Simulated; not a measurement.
# How hard is it to compress?

A short materials screen. Bulk modulus and its pressure derivative give the pressure that a small compression needs; a soft, simple solid makes a sensitive pressure gauge, a stiff one a good anvil or seat.

MgO serves as the reference. Hydrostatic compression by 5 % of the volume (V₀/V = 1.0526), no change of phase.

**Data**

Computed with a plane-wave PAW program. B₀, B₀′: r²SCAN, Birch–Murnaghan fit of energy against volume; volume per atom: r²SCAN, relaxed cell.

The figures follow from the printed values by these rules: linear estimate = B₀ × compression; P = (B₀/B₀′)[(V₀/V)^B₀′ − 1]; modulus under load = B₀ + B₀′P; relative pressure = P/P_ref.

| crystal | B₀ (GPa) | B₀′ | V (Å³/atom) | measured B₀ (GPa) | linear estimate (GPa) | Murnaghan pressure (GPa) | modulus there (GPa) | pressure (relative) |
|---|---|---|---|---|---|---|---|---|
| LaTe (rock salt) | 57.7 | 4.5 | 34.24 | – | 2.9 | 3.327 | 72.7 | 0.35 |
| LiCl (rock salt) | 34.8 | 4.4 | 16.70 | 38.7 | 1.7 | 2.001 | 43.6 | 0.21 |
| Ca2AgSi3 (Fmmm, oF48) | 62.6 | 3.8 | 21.47 | – | 3.1 | 3.543 | 76.1 | 0.37 |
| PbSe (rock salt) | 51.4 | 4.4 | 29.47 | – | 2.6 | 2.956 | 64.4 | 0.31 |
| MgO (rock salt), reference | 167 | 4.1 | 9.29 | 170 | 8.4 | 9.527 | 206 | 1.00 |
| NbSiAs (P4/nmm, tP6) | 159 | 4.6 | 16.20 | – | 8.0 | 9.192 | 201 | 0.96 |
| LaBi (rock salt) | 50.6 | 4.2 | 36.96 | – | 2.5 | 2.894 | 62.8 | 0.30 |

Runs started from generated or typed cells of the structure named: PbSe; MgO. Whether these are the forms stable at ambient conditions was not checked: LaTe (rock salt); Ca2AgSi3 (Fmmm, oF48); NbSiAs (P4/nmm, tP6); LaBi (rock salt). Spin–orbit coupling is left out unless named.

**Worked example**

Worked for LaBi (rock salt):

linear estimate: 50.6 × 5/100 = 2.5 GPa; P = (50.6/4.2) × (1.0526^4.2 − 1) = 2.894 GPa; modulus there: 50.6 + 4.2 × 2.894 = 62.8 GPa; relative pressure: 2.894/9.527 = 0.30.

**Result**

By relative pressure (highest first): MgO (1.00 ± 0.051) ≈ NbSiAs (P4/nmm, tP6) (0.96 ± 0.049), Ca2AgSi3 (Fmmm, oF48) (0.37 ± 0.019) ≈ LaTe (rock salt) (0.35 ± 0.018), PbSe (0.31 ± 0.016) ≈ LaBi (rock salt) (0.30 ± 0.016), LiCl (0.21 ± 0.011). The ± follows from allowances picked for this note (B₀ 5 %, B₀′ 0.4), carried to first order and added in quadrature, each row's own inputs moving alone; ≈ joins neighbours closer than their two ± added in quadrature.

The usual expectation is that B₀ falls with volume per atom (a modulus is an energy per volume, so compact lattices are stiff). These rows show that weakly (rank correlation −0.61 over 7 rows); without LiCl it is −0.94.

B₀, computed minus measured: LiCl −10 %, MgO −2 %.

**Caveats**

B₀′ is the least certain number of such a fit, often by half a unit. Where several phases of a formula are at hand, those over 0.1 eV/atom above the lowest were not drawn (by r²SCAN where it compared them, else by the largest value; a layered or molecular lowest phase counts only with a dispersion term); other phases could lie lower still. Rows were sampled with a lean to familiar crystals, related or not, whatever their agreement with measurement; tables with many equal figures were not kept. Limits of the draw: no layered crystals, B₀′ of 2 to 8; no unfamiliar magnets, and cubic perovskites only if shown or known to be stable. As a rule kept out of such tables: 4f compounds, open-shell compounds run without a Hubbard term, cells found unstable in the tests at hand, cells close to a higher symmetry, and runs set to a pressure or over 12 % in volume from the crystal's fullest run. A dash marks a value that is not given here.

A measured value of the kinds listed is shown where the reference table holds a checked lead value of that kind for the structure, not marked there as doubtful, approximate or recalled, whatever its agreement with ours; values from the Materials Project, the COD, web pages and sources after 2024 are not used, and direct gaps only where our runs find the gap direct. Sources of the measured entries: LiCl B₀ (static lattice; 0 K value with the zero-point phonon effect removed), MgO B₀ (static lattice; 0 K value with the zero-point phonon effect removed), as given in Mejia-Rodriguez et al. 2018, arXiv:1807.09216.
